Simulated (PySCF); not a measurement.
# CHNO: core binding energies at several levels of theory

How much do the core binding energies of CHNO (`N=C=O`) depend on the level of theory, and what does each level cost?

Computed with PySCF 2.14.0, with density-fitted response routines of our own, on a single molecule in the gas phase. Atoms count from 0, in the outputs and in this text.

**Experimental background.**

From Reference energies for non-relativistic core ionization potentials, arXiv:2604.05920, for the gas: O1s binding energy of O2 540.16 eV; N1s binding energy of N0 406.44 eV; C1s binding energy of C1 295.89 eV.

How close the calculation comes is told below.

### Step 1. The molecule as given

4 atoms, charge 0, multiplicity 1; geometry from: GFN2-xTB. The atoms were then displaced at random by about 0.01 Å, so the start is not that level's minimum.

Bonds of the start (Å): N0–C1 1.16, C1–O2 1.14, N0–H3 0.98.

### Step 2. Optimising the geometry at PBE0-D3(BJ)/def2-SVP

What the job is given:

```
{"job": {"xc": "PBE0", "basis": "def2-SVP", "d3": "d3bj", "grid": 1, "shake": 0.01, "kind": "geom"}, "charge": 0, "multiplicity": 1}
N     -0.661720     0.158150     0.318430
C      0.473540    -0.020670     0.483310
O      1.559530    -0.091720     0.816060
H     -1.333350    -0.071130    -0.361250
```

On the command line:

```console
OMP_NUM_THREADS=1 python probes_run.py task.json out
```

This one command runs all jobs of the session in turn.

Output:

```text
step   0  E = -168.36462272  max force = 0.084024
step   1  E = -168.37141921  max force = 0.008262
step   2  E = -168.37159174  max force = 0.002701
step   3  E = -168.37164673  max force = 0.004136
step   4  E = -168.37168482  max force = 0.003398
step   5  E = -168.37169537  max force = 0.001130
step   6  E = -168.37169662  max force = 0.000071
optimisation converged
```

It took 3.4 s on 1 thread of Arm Neoverse V2, shared host; peak memory 0.25 GiB.

Step by step:

```
step  energy from step 0 (eV)  largest force component (eV/Å)
   0                   0.0000                          4.3207
   1                  -0.1849                          0.4248
   2                  -0.1896                          0.1389
   3                  -0.1911                          0.2127
   4                  -0.1922                          0.1747
   5                  -0.1925                          0.0581
   6                  -0.1925                          0.0037
```

Close pairs (by a distance rule), those that changed most:

```
 bond  before (Å)  after (Å)  change (Å)
N0–C1       1.161      1.210      +0.049
C1–O2       1.138      1.165      +0.027
N0–H3       0.983      1.009      +0.026
```

The next job starts from the end point, and lists it.

```csv
at the end point,value
point group (found at 0.08 Å tolerance),Cs
"rotational constants (GHz, main isotopes)","955.8, 11.069, 10.942"
dipole moment (D),2.28
```

### Step 3. Core holes by ΔSCF: SCAN, X2C

What the job is given:

```
{"job": {"kind": "xps"}, "charge": 0, "multiplicity": 1}
N     -0.778506     0.145738     0.408509
C      0.409254    -0.020781     0.570903
O      1.536055    -0.112979     0.851197
H     -1.347643    -0.139661    -0.373683
```

Level: delta-SCF UKS SCAN, pcX-2 on the ionised atom, pcseg-1 elsewhere, spin-free X2C.

Output:

```text
ground state, core basis on atom 0 (N), 78 functions
  cycle   1  E = -168.63081900  |g| = 6.43e-01
  cycle   2  E = -168.32205512  |g| = 1.43e+00
  cycle   3  E = -168.68109018  |g| = 3.59e-01
  cycle   4  E = -168.70772785  |g| = 8.99e-02
  cycle   5  E = -168.70946247  |g| = 2.15e-02
  cycle   6  E = -168.70957870  |g| = 4.50e-03
  cycle   7  E = -168.70958247  |g| = 3.01e-04
  E(ground) = -168.71564394 Eh
hole in N 1s of atom 0
  cycle   1  E = -153.09301374  |g| = 1.86e+00
  cycle   2  E = -152.03117028  |g| = 2.30e+00
  cycle   3  E = -153.32042148  |g| = 1.05e+00
  cycle   4  E = -153.68281703  |g| = 4.97e-01
  cycle   5  E = -153.76875989  |g| = 1.12e-01
  cycle   6  E = -153.77302354  |g| = 3.07e-02
  cycle   7  E = -153.77343687  |g| = 7.14e-03
  cycle   8  E = -153.77346258  |g| = 1.21e-03
  cycle   9  E = -153.77346453  |g| = 4.58e-04
  E(ion) = -153.77928019 Eh   <S^2> = 0.7674   hole on atom = 1.000   binding energy = 406.439 eV
ground state, core basis on atom 1 (C), 78 functions
  cycle   1  E = -168.70251760  |g| = 5.76e-02
  cycle   2  E = -168.70250091  |g| = 1.89e-02
  cycle   3  E = -168.70243361  |g| = 2.57e-02
  cycle   4  E = -168.70256429  |g| = 5.64e-03
  cycle   5  E = -168.70257145  |g| = 2.58e-03
  cycle   6  E = -168.70257245  |g| = 1.84e-04
  E(ground) = -168.71149886 Eh
hole in C 1s of atom 1
  cycle   1  E = -157.31731298  |g| = 1.49e+00
  cycle   2  E = -156.28672579  |g| = 2.08e+00
  cycle   3  E = -157.47804974  |g| = 8.70e-01
  cycle   4  E = -157.43123498  |g| = 9.36e-01
  cycle   5  E = -157.82278262  |g| = 1.67e-01
  cycle   6  E = -157.83276988  |g| = 4.01e-02
  cycle   7  E = -157.83345669  |g| = 5.81e-03
  cycle   8  E = -157.83350722  |g| = 3.84e-03
  cycle   9  E = -157.83353637  |g| = 2.28e-03
  cycle  10  E = -157.83355507  |g| = 1.27e-03
  cycle  11  E = -157.83355794  |g| = 6.01e-04
  cycle  12  E = -157.83355944  |g| = 2.33e-04
  E(ion) = -157.84166897 Eh   <S^2> = 0.7906   hole on atom = 1.000   binding energy = 295.783 eV
ground state, core basis on atom 2 (O), 78 functions
  cycle   1  E = -168.72460061  |g| = 1.06e-01
  cycle   2  E = -168.71963820  |g| = 1.65e-01
  cycle   3  E = -168.72397223  |g| = 7.69e-02
  cycle   4  E = -168.72520173  |g| = 2.60e-03
  cycle   5  E = -168.72520170  |g| = 9.15e-04
  cycle   6  E = -168.72520231  |g| = 4.67e-04
  E(ground) = -168.72968045 Eh
hole in O 1s of atom 2
  cycle   1  E = -148.06710216  |g| = 2.22e+00
  cycle   2  E = -147.02108862  |g| = 2.44e+00
  cycle   3  E = -148.29673160  |g| = 1.10e+00
  cycle   4  E = -148.70713529  |g| = 6.04e-01
  cycle   5  E = -148.86749654  |g| = 1.19e-01
  cycle   6  E = -148.87244171  |g| = 4.16e-02
  cycle   7  E = -148.87322643  |g| = 7.82e-03
  cycle   8  E = -148.87326061  |g| = 1.71e-03
  cycle   9  E = -148.87326634  |g| = 9.65e-04
  cycle  10  E = -148.87326897  |g| = 5.61e-04
  cycle  11  E = -148.87327102  |g| = 2.82e-04
  E(ion) = -148.88039695 Eh   <S^2> = 0.7667   hole on atom = 1.000   binding energy = 540.127 eV
```

It took 3.5 s on 1 thread of Arm Neoverse V2, shared host; peak memory 0.28 GiB.

Binding energies by hole, beside the orbital energy of the ground state; the difference holds orbital relaxation and, for a density functional, its self-interaction error:

| hole | stands for | environment | ΔSCF (eV) | −ε (eV) | ⟨S²⟩ | measured (eV) |
| --- | --- | --- | --- | --- | --- | --- |
| N1s on N0 | N0 | heterocumulene nitrogen | 406.44 | 386.8 | 0.767 | 406.44 |
| C1s on C1 | C1 | central carbon of a heterocumulene | 295.78 | 277.4 | 0.791 | 295.89 |
| O1s on O2 | O2 | carbonyl oxygen | 540.13 | 518.1 | 0.767 | 540.16 |

Measured: gas; Reference energies for non-relativistic core ionization potentials, arXiv:2604.05920.

### Step 4. X-ray photoelectron lines: r2SCAN, X2C

Settings changed since step 3:

```diff
@@ -1,2 +1,2 @@
-{"job": {"kind": "xps"}, "charge": 0, "multiplicity": 1}
+{"job": {"kind": "xps", "xc": "r2SCAN"}, "charge": 0, "multiplicity": 1}
 N     -0.778506     0.145738     0.408509
```

Method: delta-SCF UKS r2SCAN, pcX-2 on the ionised atom, pcseg-1 elsewhere, spin-free X2C.

Output:

```text
ground state, core basis on atom 0 (N), 78 functions
  cycle   1  E = -168.60278160  |g| = 6.86e-01
  cycle   2  E = -168.22060898  |g| = 1.56e+00
  cycle   3  E = -168.65694133  |g| = 4.00e-01
  cycle   4  E = -168.69044388  |g| = 9.40e-02
  cycle   5  E = -168.69234214  |g| = 2.29e-02
  cycle   6  E = -168.69246746  |g| = 4.27e-03
  cycle   7  E = -168.69247211  |g| = 1.99e-04
  E(ground) = -168.69221808 Eh
hole in N 1s of atom 0
  cycle   1  E = -153.08369913  |g| = 1.86e+00
  cycle   2  E = -151.96760854  |g| = 2.33e+00
  cycle   3  E = -153.29667221  |g| = 1.06e+00
  cycle   4  E = -153.65828694  |g| = 5.14e-01
  cycle   5  E = -153.75192518  |g| = 1.10e-01
  cycle   6  E = -153.75612774  |g| = 3.26e-02
  cycle   7  E = -153.75655386  |g| = 8.87e-03
  cycle   8  E = -153.75658758  |g| = 7.16e-04
  cycle   9  E = -153.75658795  |g| = 3.14e-04
  E(ion) = -153.75620059 Eh   <S^2> = 0.7644   hole on atom = 1.000   binding energy = 406.430 eV
ground state, core basis on atom 1 (C), 78 functions
  cycle   1  E = -168.68768589  |g| = 7.62e-02
  cycle   2  E = -168.68578098  |g| = 1.02e-01
  cycle   3  E = -168.68756640  |g| = 5.11e-02
  cycle   4  E = -168.68797125  |g| = 3.15e-02
  cycle   5  E = -168.68816093  |g| = 2.03e-03
  cycle   6  E = -168.68816202  |g| = 2.16e-04
  E(ground) = -168.68786904 Eh
hole in C 1s of atom 1
  cycle   1  E = -157.31386742  |g| = 1.49e+00
  cycle   2  E = -156.26665771  |g| = 2.07e+00
  cycle   3  E = -157.43385465  |g| = 9.04e-01
  cycle   4  E = -157.41979240  |g| = 9.43e-01
  cycle   5  E = -157.81285062  |g| = 1.52e-01
  cycle   6  E = -157.82108033  |g| = 4.25e-02
  cycle   7  E = -157.82180798  |g| = 3.93e-03
  cycle   8  E = -157.82182410  |g| = 2.05e-03
  cycle   9  E = -157.82183270  |g| = 8.24e-04
  cycle  10  E = -157.82183429  |g| = 4.06e-04
  E(ion) = -157.82159205 Eh   <S^2> = 0.7763   hole on atom = 1.000   binding energy = 295.686 eV
ground state, core basis on atom 2 (O), 78 functions
  cycle   1  E = -168.70658810  |g| = 1.09e-01
  cycle   2  E = -168.70304218  |g| = 1.45e-01
  cycle   3  E = -168.70536233  |g| = 9.15e-02
  cycle   4  E = -168.70691809  |g| = 2.54e-02
  cycle   5  E = -168.70706737  |g| = 1.32e-03
  cycle   6  E = -168.70706700  |g| = 3.44e-04
  E(ground) = -168.70767728 Eh
hole in O 1s of atom 2
  cycle   1  E = -148.05760018  |g| = 2.22e+00
  cycle   2  E = -146.93575970  |g| = 2.48e+00
  cycle   3  E = -148.26409578  |g| = 1.11e+00
  cycle   4  E = -148.69495712  |g| = 6.06e-01
  cycle   5  E = -148.85296708  |g| = 1.15e-01
  cycle   6  E = -148.85746986  |g| = 4.32e-02
  cycle   7  E = -148.85826914  |g| = 8.48e-03
  cycle   8  E = -148.85830430  |g| = 1.09e-03
  cycle   9  E = -148.85830557  |g| = 3.85e-04
  E(ion) = -148.85872182 Eh   <S^2> = 0.7620   hole on atom = 1.000   binding energy = 540.118 eV
```

Wall time 3.3 s (1 thread of Arm Neoverse V2, shared host); peak memory 0.28 GiB.

Binding energies by hole, beside the orbital energy of the ground state; the difference holds orbital relaxation and, for a density functional, its self-interaction error:

```
     hole  stands for                         environment  ΔSCF (eV)  −ε (eV)   ⟨S²⟩  measured (eV)
N1s on N0          N0             heterocumulene nitrogen     406.43    386.3  0.764         406.44
C1s on C1          C1  central carbon of a heterocumulene     295.69    276.9  0.776         295.89
O1s on O2          O2                     carbonyl oxygen     540.12    517.6  0.762         540.16
```

Measured: gas; Reference energies for non-relativistic core ionization potentials, arXiv:2604.05920.

### Step 5. Core-electron binding energies: B3LYP, X2C

What the job is given:

```
{"job": {"kind": "xps", "xc": "B3LYP"}, "charge": 0, "multiplicity": 1}
N     -0.778506     0.145738     0.408509
C      0.409254    -0.020781     0.570903
O      1.536055    -0.112979     0.851197
H     -1.347643    -0.139661    -0.373683
```

With the program's defaults for keys left out, this is: delta-SCF UKS B3LYP, pcX-2 on the ionised atom, pcseg-1 elsewhere, spin-free X2C.

Output:

```text
ground state, core basis on atom 0 (N), 78 functions
  cycle   1  E = -168.68808474  |g| = 7.05e-01
  cycle   2  E = -168.39210826  |g| = 1.45e+00
  cycle   3  E = -168.76579657  |g| = 2.89e-01
  cycle   4  E = -168.78249060  |g| = 6.87e-02
  cycle   5  E = -168.78344693  |g| = 1.38e-02
  cycle   6  E = -168.78349086  |g| = 2.63e-03
  cycle   7  E = -168.78349270  |g| = 2.63e-04
  E(ground) = -168.78353747 Eh
hole in N 1s of atom 0
  cycle   1  E = -153.17408948  |g| = 1.87e+00
  cycle   2  E = -152.35824408  |g| = 2.19e+00
  cycle   3  E = -153.55657432  |g| = 8.70e-01
  cycle   4  E = -153.76071846  |g| = 4.88e-01
  cycle   5  E = -153.84525388  |g| = 8.04e-02
  cycle   6  E = -153.84752849  |g| = 1.74e-02
  cycle   7  E = -153.84766334  |g| = 3.47e-03
  cycle   8  E = -153.84766925  |g| = 5.49e-04
  cycle   9  E = -153.84766934  |g| = 2.30e-04
  E(ion) = -153.84769517 Eh   <S^2> = 0.7599   hole on atom = 1.000   binding energy = 406.425 eV
ground state, core basis on atom 1 (C), 78 functions
  cycle   1  E = -168.77791767  |g| = 5.27e-02
  cycle   2  E = -168.77748082  |g| = 5.58e-02
  cycle   3  E = -168.77799795  |g| = 2.77e-02
  cycle   4  E = -168.77812969  |g| = 1.39e-02
  cycle   5  E = -168.77816564  |g| = 2.36e-03
  cycle   6  E = -168.77816676  |g| = 1.24e-04
  E(ground) = -168.77819713 Eh
hole in C 1s of atom 1
  cycle   1  E = -157.39268692  |g| = 1.50e+00
  cycle   2  E = -156.54954173  |g| = 1.99e+00
  cycle   3  E = -157.67477465  |g| = 7.19e-01
  cycle   4  E = -157.67199104  |g| = 7.27e-01
  cycle   5  E = -157.88865381  |g| = 1.68e-01
  cycle   6  E = -157.89912999  |g| = 1.89e-02
  cycle   7  E = -157.89930015  |g| = 3.58e-03
  cycle   8  E = -157.89931646  |g| = 1.61e-03
  cycle   9  E = -157.89932650  |g| = 5.74e-04
  cycle  10  E = -157.89932804  |g| = 3.40e-04
  E(ion) = -157.89936909 Eh   <S^2> = 0.7673   hole on atom = 1.000   binding energy = 296.028 eV
ground state, core basis on atom 2 (O), 78 functions
  cycle   1  E = -168.79790974  |g| = 7.35e-02
  cycle   2  E = -168.79658953  |g| = 9.21e-02
  cycle   3  E = -168.79771633  |g| = 4.79e-02
  cycle   4  E = -168.79814659  |g| = 8.58e-03
  cycle   5  E = -168.79816263  |g| = 4.67e-04
  E(ground) = -168.79832877 Eh
hole in O 1s of atom 2
  cycle   1  E = -148.15182669  |g| = 2.23e+00
  cycle   2  E = -147.34692159  |g| = 2.37e+00
  cycle   3  E = -148.56256525  |g| = 9.40e-01
  cycle   4  E = -148.81517071  |g| = 5.67e-01
  cycle   5  E = -148.95178504  |g| = 8.73e-02
  cycle   6  E = -148.95456353  |g| = 2.34e-02
  cycle   7  E = -148.95481495  |g| = 3.13e-03
  cycle   8  E = -148.95482048  |g| = 5.49e-04
  cycle   9  E = -148.95482126  |g| = 2.79e-04
  E(ion) = -148.95499387 Eh   <S^2> = 0.7584   hole on atom = 1.000   binding energy = 539.965 eV
```

Run time: 3.2 s. Hardware: 1 thread of Arm Neoverse V2, shared host; peak memory 0.3 GiB.

Binding energies by hole, beside the orbital energy of the ground state; the difference holds orbital relaxation and, for a density functional, its self-interaction error:

| hole | stands for | environment | ΔSCF (eV) | −ε (eV) | ⟨S²⟩ | measured (eV) |
| --- | --- | --- | --- | --- | --- | --- |
| N1s on N0 | N0 | heterocumulene nitrogen | 406.42 | 390.6 | 0.760 | 406.44 |
| C1s on C1 | C1 | central carbon of a heterocumulene | 296.03 | 280.9 | 0.767 | 295.89 |
| O1s on O2 | O2 | carbonyl oxygen | 539.96 | 522.4 | 0.758 | 540.16 |

Measured: gas; Reference energies for non-relativistic core ionization potentials, arXiv:2604.05920.

### Step 6. Core holes by ΔSCF: PBE0, X2C

What the job is given:

```
{"job": {"kind": "xps", "xc": "PBE0"}, "charge": 0, "multiplicity": 1}
N     -0.778506     0.145738     0.408509
C      0.409254    -0.020781     0.570903
O      1.536055    -0.112979     0.851197
H     -1.347643    -0.139661    -0.373683
```

Method: delta-SCF UKS PBE0, pcX-2 on the ionised atom, pcseg-1 elsewhere, spin-free X2C.

Output:

```text
ground state, core basis on atom 0 (N), 78 functions
  cycle   1  E = -168.50907819  |g| = 6.53e-01
  cycle   2  E = -168.29867961  |g| = 1.26e+00
  cycle   3  E = -168.58129895  |g| = 2.26e-01
  cycle   4  E = -168.59137268  |g| = 5.63e-02
  cycle   5  E = -168.59202814  |g| = 9.76e-03
  cycle   6  E = -168.59204941  |g| = 1.91e-03
  cycle   7  E = -168.59205089  |g| = 2.33e-04
  E(ground) = -168.59210418 Eh
hole in N 1s of atom 0
  cycle   1  E = -153.00033481  |g| = 1.87e+00
  cycle   2  E = -152.36819401  |g| = 2.05e+00
  cycle   3  E = -153.43079931  |g| = 7.98e-01
  cycle   4  E = -153.60611967  |g| = 4.35e-01
  cycle   5  E = -153.67343488  |g| = 7.22e-02
  cycle   6  E = -153.67530288  |g| = 1.28e-02
  cycle   7  E = -153.67537997  |g| = 2.52e-03
  cycle   8  E = -153.67538509  |g| = 6.47e-04
  cycle   9  E = -153.67538547  |g| = 2.38e-04
  E(ion) = -153.67541585 Eh   <S^2> = 0.7622   hole on atom = 1.000   binding energy = 405.904 eV
ground state, core basis on atom 1 (C), 78 functions
  cycle   1  E = -168.58665238  |g| = 6.79e-02
  cycle   2  E = -168.58609590  |g| = 6.22e-02
  cycle   3  E = -168.58663926  |g| = 3.71e-02
  cycle   4  E = -168.58689970  |g| = 1.47e-02
  cycle   5  E = -168.58694039  |g| = 1.19e-03
  cycle   6  E = -168.58694126  |g| = 9.59e-05
  E(ground) = -168.58698922 Eh
hole in C 1s of atom 1
  cycle   1  E = -157.22406284  |g| = 1.50e+00
  cycle   2  E = -156.53995738  |g| = 1.86e+00
  cycle   3  E = -157.54935553  |g| = 6.51e-01
  cycle   4  E = -157.57241326  |g| = 6.05e-01
  cycle   5  E = -157.71987085  |g| = 1.60e-01
  cycle   6  E = -157.72959767  |g| = 1.33e-02
  cycle   7  E = -157.72971626  |g| = 3.79e-03
  cycle   8  E = -157.72974354  |g| = 2.07e-03
  cycle   9  E = -157.72976277  |g| = 7.42e-04
  cycle  10  E = -157.72976529  |g| = 4.87e-04
  E(ion) = -157.72981924 Eh   <S^2> = 0.7744   hole on atom = 1.000   binding energy = 295.439 eV
ground state, core basis on atom 2 (O), 78 functions
  cycle   1  E = -168.60680950  |g| = 9.50e-02
  cycle   2  E = -168.60580312  |g| = 8.30e-02
  cycle   3  E = -168.60619878  |g| = 6.79e-02
  cycle   4  E = -168.60705529  |g| = 9.27e-03
  cycle   5  E = -168.60707401  |g| = 7.50e-04
  cycle   6  E = -168.60707376  |g| = 1.48e-04
  E(ground) = -168.60722039 Eh
hole in O 1s of atom 2
  cycle   1  E = -147.97752456  |g| = 2.23e+00
  cycle   2  E = -147.35859078  |g| = 2.24e+00
  cycle   3  E = -148.45813084  |g| = 8.60e-01
  cycle   4  E = -148.67127529  |g| = 5.07e-01
  cycle   5  E = -148.78047233  |g| = 7.76e-02
  cycle   6  E = -148.78269344  |g| = 1.70e-02
  cycle   7  E = -148.78282725  |g| = 2.29e-03
  cycle   8  E = -148.78283202  |g| = 6.68e-04
  cycle   9  E = -148.78283313  |g| = 3.33e-04
  E(ion) = -148.78299243 Eh   <S^2> = 0.7600   hole on atom = 1.000   binding energy = 539.445 eV
```

It took 3.1 s on 1 thread of Arm Neoverse V2, shared host; peak memory 0.3 GiB.

The holes in one table. −ε is the ground-state orbital energy:

```csv
hole,stands for,environment,ΔSCF (eV),−ε (eV),⟨S²⟩,measured (eV)
N1s on N0,N0,heterocumulene nitrogen,405.90,392.4,0.762,406.44
C1s on C1,C1,central carbon of a heterocumulene,295.44,282.2,0.774,295.89
O1s on O2,O2,carbonyl oxygen,539.44,524.5,0.760,540.16
```

Measured: gas; Reference energies for non-relativistic core ionization potentials, arXiv:2604.05920.

### Step 7. X-ray photoelectron lines: PBE, X2C

What the job is given:

```
{"job": {"kind": "xps", "xc": "PBE"}, "charge": 0, "multiplicity": 1}
N     -0.778506     0.145738     0.408509
C      0.409254    -0.020781     0.570903
O      1.536055    -0.112979     0.851197
H     -1.347643    -0.139661    -0.373683
```

Method: delta-SCF UKS PBE, pcX-2 on the ionised atom, pcseg-1 elsewhere, spin-free X2C.

Output:

```text
ground state, core basis on atom 0 (N), 78 functions
  cycle   1  E = -168.50387078  |g| = 7.21e-01
  cycle   2  E = -167.93153728  |g| = 1.86e+00
  cycle   3  E = -168.54376291  |g| = 5.23e-01
  cycle   4  E = -168.60070728  |g| = 1.22e-01
  cycle   5  E = -168.60377044  |g| = 3.33e-02
  cycle   6  E = -168.60403047  |g| = 7.13e-03
  cycle   7  E = -168.60404495  |g| = 4.44e-04
  E(ground) = -168.60411814 Eh
hole in N 1s of atom 0
  cycle   1  E = -153.02680414  |g| = 1.88e+00
  cycle   2  E = -151.51523821  |g| = 2.59e+00
  cycle   3  E = -153.12771472  |g| = 1.18e+00
  cycle   4  E = -153.55861712  |g| = 6.25e-01
  cycle   5  E = -153.69456208  |g| = 1.33e-01
  cycle   6  E = -153.70005157  |g| = 5.29e-02
  cycle   7  E = -153.70108262  |g| = 1.80e-02
  cycle   8  E = -153.70121431  |g| = 1.16e-03
  cycle   9  E = -153.70121454  |g| = 4.02e-04
  E(ion) = -153.70125971 Eh   <S^2> = 0.7597   hole on atom = 1.000   binding energy = 405.527 eV
ground state, core basis on atom 1 (C), 78 functions
  cycle   1  E = -168.59778590  |g| = 8.16e-02
  cycle   2  E = -168.59611452  |g| = 9.41e-02
  cycle   3  E = -168.59677143  |g| = 7.79e-02
  cycle   4  E = -168.59787150  |g| = 3.73e-02
  cycle   5  E = -168.59813333  |g| = 4.45e-03
  cycle   6  E = -168.59813857  |g| = 2.98e-04
  E(ground) = -168.59820158 Eh
hole in C 1s of atom 1
  cycle   1  E = -157.26386362  |g| = 1.51e+00
  cycle   2  E = -155.88704843  |g| = 2.29e+00
  cycle   3  E = -157.25438703  |g| = 1.05e+00
  cycle   4  E = -157.25949867  |g| = 1.07e+00
  cycle   5  E = -157.76399786  |g| = 1.60e-01
  cycle   6  E = -157.77210833  |g| = 6.47e-02
  cycle   7  E = -157.77370310  |g| = 4.07e-03
  cycle   8  E = -157.77371160  |g| = 1.06e-03
  cycle   9  E = -157.77371195  |g| = 3.55e-04
  E(ion) = -157.77378445 Eh   <S^2> = 0.7660   hole on atom = 1.000   binding energy = 294.547 eV
ground state, core basis on atom 2 (O), 78 functions
  cycle   1  E = -168.61828106  |g| = 1.19e-01
  cycle   2  E = -168.61390246  |g| = 1.57e-01
  cycle   3  E = -168.61543496  |g| = 1.27e-01
  cycle   4  E = -168.61854149  |g| = 2.53e-02
  cycle   5  E = -168.61868285  |g| = 1.31e-03
  cycle   6  E = -168.61868394  |g| = 5.33e-04
  cycle   7  E = -168.61868441  |g| = 9.65e-05
  E(ground) = -168.61888160 Eh
hole in O 1s of atom 2
  cycle   1  E = -148.00229936  |g| = 2.25e+00
  cycle   2  E = -146.49295607  |g| = 2.72e+00
  cycle   3  E = -148.05680627  |g| = 1.25e+00
  cycle   4  E = -148.58273781  |g| = 7.15e-01
  cycle   5  E = -148.79843560  |g| = 1.39e-01
  cycle   6  E = -148.80409525  |g| = 6.86e-02
  cycle   7  E = -148.80609436  |g| = 1.64e-02
  cycle   8  E = -148.80621689  |g| = 2.30e-03
  cycle   9  E = -148.80621891  |g| = 7.64e-04
  cycle  10  E = -148.80621864  |g| = 6.40e-05
  E(ion) = -148.80642858 Eh   <S^2> = 0.7578   hole on atom = 1.000   binding energy = 539.124 eV
```

Wall time 2.2 s (1 thread of Arm Neoverse V2, shared host); peak memory 0.3 GiB.

Binding energies by hole, beside the orbital energy of the ground state; the difference holds orbital relaxation and, for a density functional, its self-interaction error:

```
     hole  stands for                         environment  ΔSCF (eV)  −ε (eV)   ⟨S²⟩  measured (eV)
N1s on N0          N0             heterocumulene nitrogen     405.53    381.4  0.760         406.44
C1s on C1          C1  central carbon of a heterocumulene     294.55    272.5  0.766         295.89
O1s on O2          O2                     carbonyl oxygen     539.12    512.0  0.758         540.16
```

Measured: gas; Reference energies for non-relativistic core ionization potentials, arXiv:2604.05920.

[end of part 1 of 3]
